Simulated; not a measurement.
Data:

P:
```
P
1.0
    1.65528    -5.64702     0.00000
    1.65528     5.64702     0.00000
    0.00000     0.00000     4.56589
P
4
Direct
  0.40610   0.59390   0.58655
  0.59390   0.40610   0.41345
  0.90610   0.09390   0.91345
  0.09390   0.90610   0.08655
```

This is the PBE-relaxed structure. Tensor components refer to the Cartesian frame of this cell.

Q: All from PBE in a plane-wave PAW code, unless another level is named. Predict the band gap.

A: 0.14 eV (direct).

Q: And the valence-band maximum?

A: at Y (k = 0.500, 0.500, 0.000).

Space group Cmce (black phosphorus). The cell was relaxed with PBE under the symmetry of its start. The volume lies 12 % above the measured one (temperature not stated; as given in S. Appalakondaiah, G. Vaitheeswaran, S. Lebègue et al., Physical Review B (2012), arXiv:1211.3512). A crystal of weakly bound layers computed without a dispersion correction: the cell and the soft elastic constants depend strongly on that.

Potentials: the later of the program's two PAW sets.
